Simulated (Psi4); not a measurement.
**CH2N2 (SMILES N#CN): M06-2X/def2-TZVP**

Aim: the vertical singlet–triplet gap of CH2N2 at M06-2X/def2-TZVP, from 2 runs. Input form: a Python script.

The results are computed with Psi4 1.11.

**Experimental background.**

From NIST CCCBDB, for the gas: dipole moment 4.32 D.

The results are compared with them further down.

## (1) The structure to begin with

The species is CH2N2 (5 atoms), meant as a singlet with charge 0. SMILES: `N#CN`. The shape is that of a PBE0-D4/def2-TZVP optimisation.

Bond lengths: N1–C2 1.154 Å, C2–N3 1.335 Å, N3–H4 1.009 Å, N3–H5 1.009 Å. Angles: N1–C2–N3 177.4°, C2–N3–H4 115.2°, C2–N3–H5 115.2°, H4–N3–H5 113.6°.

## (2) Energy and gradient at M06-2X/def2-TZVP

job.py reads:

```python
import psi4

psi4.set_memory(2200000000)
psi4.set_num_threads(1)
psi4.core.set_output_file('run.log', False)

mol = psi4.geometry("""
0 1
N      0.447810    -1.270520     1.345510
C      0.216740    -0.523780     0.496350
N     -0.007960     0.313840    -0.518670
H     -0.900000     0.205110    -0.976640
H      0.243420     1.275350    -0.346570
symmetry c1
""")

options = {'basis': 'def2-TZVP', 'puream': True, 'e_convergence': 1e-09, 'd_convergence': 1e-08, 'scf_type': 'pk', 'dft_radial_points': 99, 'dft_spherical_points': 590}
psi4.set_options(options)

E, wfn = psi4.gradient('m06-2x', return_wfn=True)
psi4.oeprop(wfn, 'MULLIKEN_CHARGES', 'MAYER_INDICES', 'WIBERG_LOWDIN_INDICES')
print('gradient / Eh bohr^-1')
print(E.np.round(6))
print(f'energy = {wfn.energy():.10f} Eh')
for k, v in sorted(psi4.core.scalar_variables().items()):
    print(f'{k:45s} {v:18.10f}')
```

Run with:

```sh
python job.py
```

run.log:

```text
gradient() will perform analytic gradient computation.

   => Loading Basis Set <=

    Name: DEF2-TZVP
    Role: ORBITAL
    Keyword: BASIS

         ---------------------------------------------------------
                                   SCF
                              RKS Reference
                        1 Threads,   2098 MiB Core
         ---------------------------------------------------------

  ==> Geometry <==

    Molecular point group: c1
    Full point group: C1

    Geometry (in Angstrom), charge = 0, multiplicity = 1:

       Center              X                  Y                   Z               Mass
    ------------   -----------------  -----------------  -----------------  -----------------
         N            0.255090632612    -0.837654748503     0.959973485816    14.003074004430
         C            0.024020632612    -0.090914748503     0.110813485816    12.000000000000
         N           -0.200679367388     0.746705251497    -0.904206514184    14.003074004430
         H           -1.092719367388     0.637975251497    -1.362176514184     1.007825032230
         H            0.050700632612     1.708215251497    -0.732106514184     1.007825032230

  Running in c1 symmetry.

  Rotational constants: A =     10.35994  B =      0.34231  C =      0.33387 [cm^-1]
  Rotational constants: A = 310583.19976  B =  10262.29555  C =  10009.26666 [MHz]
  Nuclear repulsion =   59.596520300164052

  Charge       = 0
  Multiplicity = 1
  Electrons    = 22
  Nalpha       = 11
  Nbeta        = 11

  ==> Algorithm <==

  SCF Algorithm Type is PK.
  DIIS enabled.
  MOM disabled.
  Fractional occupation disabled.
  Guess Type is SAD.
  Energy threshold   = 1.00e-09
  Density threshold  = 1.00e-08
  Integral threshold = 1.00e-12

  ==> Primary Basis <==

  Basis Set: DEF2-TZVP
    Blend: DEF2-TZVP
    Number of shells: 41
    Number of basis functions: 105
    Number of Cartesian functions: 120
    Spherical Harmonics?: true
    Max angular momentum: 3

  ==> DFT Potential <==

   => LibXC <=

    Version 7.1.2

   => Composite Functional: M06-2X <=

    Deriv               =              1
    GGA                 =           TRUE
    Meta                =           TRUE

    Exchange Hybrid     =           TRUE
    MP2 Hybrid          =          FALSE

   => Exchange Functionals <=

    1.0000   XC_HYB_MGGA_X_M06_2X

   => Exact (HF) Exchange <=

    0.5400               HF

   => Correlation Functionals <=

    1.0000   XC_MGGA_C_M06_2X

   => LibXC Density Thresholds  <==

    XC_MGGA_C_M06_2X:  1.00E-12
    XC_HYB_MGGA_X_M06_2X:  1.00E-15

   => Molecular Quadrature <=

    Radial Scheme          =       TREUTLER
    Pruning Scheme         =           NONE
    Nuclear Scheme         =       TREUTLER

    Blocking Scheme        =         OCTREE
    BS radius alpha        =              1
    Pruning alpha          =              1
    Radial Points          =             99
    Spherical Points       =            590
    Total Points           =         279816
    Total Blocks           =           2074
    Max Points             =            256
    Max Functions          =            104
    Weights Tolerance      =       1.00E-15

  ==> Integral Setup <==

  Using in-core PK algorithm.
   Calculation information:
      Number of atoms:                   5
      Number of AO shells:              41
      Number of primitives:             72
      Number of atomic orbitals:       120
      Number of basis functions:       105

      Integral cutoff                 1.00e-12
      Number of threads:                 1

  Performing in-core PK
  Using 30974790 doubles for integral storage.
  We computed 357497 shell quartets total.
  Whereas there are 371091 unique shell quartets.

  ==> DiskJK: Disk-Based J/K Matrices <==

    J tasked:                  Yes
    K tasked:                  Yes
    wK tasked:                  No
    Memory [MiB]:              927
    Schwarz Cutoff:          1E-12

  Cached 33.4% of DFT collocation blocks in 0.594 [GiB].

  Minimum eigenvalue in the overlap matrix is 1.6450383170E-04.
  Reciprocal condition number of the overlap matrix is 2.4778337575E-05.
    Using symmetric orthogonalization.

  ==> Pre-Iterations <==

  SCF Guess: Superposition of Atomic Densities via on-the-fly atomic UHF (no occupation information).

   -------------------------
    Irrep   Nso     Nmo
   -------------------------
     A        105     105
   -------------------------
    Total     105     105
   -------------------------

  ==> Iterations <==

                        Total Energy        Delta E     RMS |[F,P]|

   @RKS iter SAD:  -148.13681720162000   -1.48137e+02   0.00000e+00
   @RKS iter   1:  -148.59439260940070   -4.57575e-01   6.45388e-03 ADIIS/DIIS
   @RKS iter   2:  -148.55017143760472    4.42212e-02   7.09741e-03 ADIIS/DIIS
   @RKS iter   3:  -148.77025993878468   -2.20089e-01   1.87021e-03 ADIIS/DIIS
   @RKS iter   4:  -148.78608378093969   -1.58238e-02   3.24967e-04 ADIIS/DIIS
   @RKS iter   5:  -148.78651625515525   -4.32474e-04   1.06887e-04 ADIIS/DIIS
   @RKS iter   6:  -148.78656997168713   -5.37165e-05   1.69468e-05 DIIS
   @RKS iter   7:  -148.78657166790057   -1.69621e-06   2.83274e-06 DIIS
   @RKS iter   8:  -148.78657172879664   -6.08961e-08   4.97038e-07 DIIS
   @RKS iter   9:  -148.78657173146948   -2.67283e-09   1.05301e-07 DIIS
   @RKS iter  10:  -148.78657173166334   -1.93864e-10   3.16532e-08 DIIS
   @RKS iter  11:  -148.78657173167500   -1.16529e-11   5.83389e-09 DIIS
  Energy and wave function converged.

  ==> Post-Iterations <==

   Electrons on quadrature grid:
      Ntotal   =   21.9999999866 ; deviation = -1.337e-08

    Orbital Energies [Eh]
    ---------------------

    Doubly Occupied:

       1A    -14.811634     2A    -14.742762     3A    -10.602996
       4A     -1.083588     5A     -0.992575     6A     -0.683451
       7A     -0.644188     8A     -0.488293     9A     -0.441373
      10A     -0.403304    11A     -0.345507

    Virtual:

      12A      0.027273    13A      0.066029    14A      0.110602
      15A      0.122013    16A      0.150848    17A      0.242719
      18A      0.249286    19A      0.282290    20A      0.289728
      21A      0.373264    22A      0.395720    23A      0.412242
      24A      0.434016    25A      0.484075    26A      0.484756
      27A      0.533021    28A      0.538050    29A      0.602070
      30A      0.691463    31A      0.691856    32A      0.746506
      33A      0.905731    34A      0.940945    35A      0.970069
      36A      1.151606    37A      1.189969    38A      1.275928
      39A      1.309368    40A      1.317814    41A      1.397335
      42A      1.415458    43A      1.453388    44A      1.463690
      45A      1.475188    46A      1.514108    47A      1.674664
      48A      1.730797    49A      1.759366    50A      1.835122
      51A      1.890442    52A      1.958611    53A      1.980345
      54A      2.193655    55A      2.251437    56A      2.252580
      57A      2.330935    58A      2.356850    59A      2.432420
      60A      2.533262    61A      2.634490    62A      2.650430
      63A      2.674697    64A      2.733901    65A      2.779189
      66A      2.856706    67A      2.883752    68A      2.947565
      69A      2.954053    70A      3.018393    71A      3.143393
      72A      3.222084    73A      3.314859    74A      3.342564
      75A      3.387442    76A      3.660980    77A      3.959106
      78A      3.987763    79A      3.992389    80A      4.197636
      81A      4.309426    82A      4.374275    83A      4.534954
      84A      4.544217    85A      4.580115    86A      4.635083
      87A      4.677781    88A      4.691606    89A      4.755064
      90A      4.776539    91A      4.779187    92A      4.835789
      93A      4.964449    94A      5.224412    95A      5.252584
      96A      5.415757    97A      5.468000    98A      5.558646
      99A      5.776394   100A      5.776949   101A      5.863120
     102A      6.456235   103A     23.115586   104A     32.049255
     105A     32.366689

    Final Occupation by Irrep:
              A
    DOCC [    11 ]
    NA   [    11 ]
    NB   [    11 ]

  @RKS Final Energy:  -148.78657173167500

   => Energetics <=

    Nuclear Repulsion Energy =             59.5965203001640518
    One-Electron Energy =                -318.3551884993767658
    Two-Electron Energy =                 119.5685524095846688
    DFT Exchange-Correlation Energy =      -9.5964559420469548
    Empirical Dispersion Energy =           0.0000000000000000
    VV10 Nonlocal Energy =                  0.0000000000000000
    Total Energy =                       -148.7865717316749965

Computation Completed

Properties will be evaluated at   0.000000,   0.000000,   0.000000 [a0]

Properties computed using the SCF density matrix

 Multipole Moments:

 ------------------------------------------------------------------------------------
     Multipole            Electronic (a.u.)      Nuclear  (a.u.)        Total (a.u.)
 ------------------------------------------------------------------------------------

 L = 1.  Multiply by 2.5417464519 to convert [e a0] to [Debye]
 Dipole X            :          0.3326604           -0.9770188           -0.6443584
 Dipole Y            :         -0.8816985            2.1997462            1.3180476
 Dipole Z            :          0.8939494           -1.9634884           -1.0695390
 Magnitude           :                                                    1.8155883

 ------------------------------------------------------------------------------------

	total time  =         18 seconds =       0.30 minutes

         ------------------------------------------------------------
                                   SCF GRAD
         ------------------------------------------------------------

  ==> Geometry <==

    Molecular point group: c1
    Full point group: C1

    Geometry (in Angstrom), charge = 0, multiplicity = 1:

       Center              X                  Y                   Z               Mass
    ------------   -----------------  -----------------  -----------------  -----------------
         N            0.255090632612    -0.837654748503     0.959973485816    14.003074004430
         C            0.024020632612    -0.090914748503     0.110813485816    12.000000000000
         N           -0.200679367388     0.746705251497    -0.904206514184    14.003074004430
         H           -1.092719367388     0.637975251497    -1.362176514184     1.007825032230
         H            0.050700632612     1.708215251497    -0.732106514184     1.007825032230

  Nuclear repulsion =   59.596520300164052

  ==> Basis Set <==

  Basis Set: DEF2-TZVP
    Blend: DEF2-TZVP
    Number of shells: 41
    Number of basis functions: 105
    Number of Cartesian functions: 120
    Spherical Harmonics?: true
    Max angular momentum: 3

  ==> DirectJKGrad: Integral-Direct SCF Gradients <==

    Gradient:                    1
    J tasked:                  Yes
    K tasked:                  Yes
    wK tasked:                  No
    Integrals threads:           1
    Schwarz Cutoff:          1E-12

  ==> DFT Potential <==

   => LibXC <=

    Version 7.1.2

   => Composite Functional: M06-2X <=

    Deriv               =              1
    GGA                 =           TRUE
    Meta                =           TRUE

    Exchange Hybrid     =           TRUE
    MP2 Hybrid          =          FALSE

   => Exchange Functionals <=

    1.0000   XC_HYB_MGGA_X_M06_2X

   => Exact (HF) Exchange <=

    0.5400               HF

   => Correlation Functionals <=

    1.0000   XC_MGGA_C_M06_2X

   => LibXC Density Thresholds  <==

    XC_MGGA_C_M06_2X:  1.00E-12
    XC_HYB_MGGA_X_M06_2X:  1.00E-15

   => Molecular Quadrature <=

    Radial Scheme          =       TREUTLER
    Pruning Scheme         =           NONE
    Nuclear Scheme         =       TREUTLER

    Blocking Scheme        =         OCTREE
    BS radius alpha        =              1
    Pruning alpha          =              1
    Radial Points          =             99
    Spherical Points       =            590
    Total Points           =         279816
    Total Blocks           =           2074
    Max Points             =            256
    Max Functions          =            104
    Weights Tolerance      =       1.00E-15

  -Total Gradient:
     Atom            X                  Y                   Z
    ------   -----------------  -----------------  -----------------
       1        0.002132813687    -0.006536738145     0.007236181004
       2       -0.003178087372     0.010124201437    -0.011434982666
       3        0.000894649826    -0.003450153029     0.004221533056
       4        0.000392884438     0.000238956392     0.000168220836
       5       -0.000255867839    -0.000362917543    -0.000188922258

	total time  =          5 seconds =       0.08 minutes

Properties will be evaluated at   0.000000,   0.000000,   0.000000 [a0]
OEProp: No title given, name of density matrix used for the following properties is 'SCF density'
  Mulliken Charges: (a.u.)
   Center  Symbol    Alpha    Beta     Spin     Total
       1     N     3.51902  3.51902  0.00000 -0.03804
       2     C     3.01594  3.01594  0.00000 -0.03188
       3     N     3.74501  3.74501  0.00000 -0.49002
       4     H     0.36002  0.36002  0.00000  0.27997
       5     H     0.36001  0.36001  0.00000  0.27997

   Total alpha = 11.00000, Total beta = 11.00000, Total charge = -0.00000

  Mayer Bond Indices:

  Irrep: 1 Size: 5 x 5

                 1                   2                   3                   4                   5

    1     0.00000000000000     2.99474357244778     0.05166539654092     0.01443016004826     0.01443063123097
    2     2.99474357244778     0.00000000000000     1.15700297125252     0.00141301594925     0.00141254907608
    3     0.05166539654092     1.15700297125252     0.00000000000000     0.90133782016100     0.90133571340887
    4     0.01443016004826     0.00141301594925     0.90133782016100     0.00000000000000     0.00124841704150
    5     0.01443063123097     0.00141254907608     0.90133571340887     0.00124841704150     0.00000000000000

  Atomic Valences:

 #  #
 Irrep: 1
      1:    3.075269760267932
      2:    4.154572108725627
      3:    3.011341901363306
      4:    0.918429413200010
      5:    0.918427310757427

  Wiberg Bond Indices using Orthogonal Lowdin Orbitals:

  Irrep: 1 Size: 5 x 5

                 1                   2                   3                   4                   5

    1     0.00000000000000     3.33460885381802     0.23670614352837     0.01942978535302     0.01943023920227
    2     3.33460885381802     0.00000000000000     1.74176369275086     0.11654155432237     0.11654137370025
    3     0.23670614352837     1.74176369275086     0.00000000000000     0.90954661677820     0.90954009371631
    4     0.01942978535302     0.11654155432237     0.90954661677820     0.00000000000000     0.03277886442818
    5     0.01943023920227     0.11654137370025     0.90954009371631     0.03277886442818     0.00000000000000

  Atomic Valences:

 #  #
 Irrep: 1
      1:    3.610175021901679
      2:    5.309455474591504
      3:    3.797556546773735
      4:    1.078296820881757
      5:    1.078290571047012
```

Standard output:

```text
gradient / Eh bohr^-1
[[ 0.002133 -0.006537  0.007236]
 [-0.003178  0.010124 -0.011435]
 [ 0.000895 -0.00345   0.004222]
 [ 0.000393  0.000239  0.000168]
 [-0.000256 -0.000363 -0.000189]]
energy = -148.7865717317 Eh
CURRENT ENERGY                                   -148.7865717317
CURRENT REFERENCE ENERGY                         -148.7865717317
DD SOLVATION ENERGY                                 0.0000000000
DFT FUNCTIONAL TOTAL ENERGY                      -148.7865717317
DFT TOTAL ENERGY                                 -148.7865717317
DFT VV10 ENERGY                                     0.0000000000
DFT XC ENERGY                                      -9.5964559420
GRID ELECTRONS ALPHA                               10.9999999933
GRID ELECTRONS BETA                                10.9999999933
GRID ELECTRONS TOTAL                               21.9999999866
NUCLEAR REPULSION ENERGY                           59.5965203002
ONE-ELECTRON ENERGY                              -318.3551884994
PCM POLARIZATION ENERGY                             0.0000000000
PE ENERGY                                           0.0000000000
SCF ITERATION ENERGY                             -148.7865717317
SCF ITERATIONS                                     11.0000000000
SCF TOTAL ENERGY                                 -148.7865717317
TWO-ELECTRON ENERGY                               119.5685524096
XC GRID RADIAL POINTS                              99.0000000000
XC GRID SPHERICAL POINTS                          590.0000000000
XC GRID TOTAL POINTS                           279816.0000000000
```

Run time: 24 s. Hardware: 1 thread of Intel Xeon 6975P-C (Granite Rapids), shared host; peak memory 1.1 GiB.

(Part 1 of 2 ends here.)
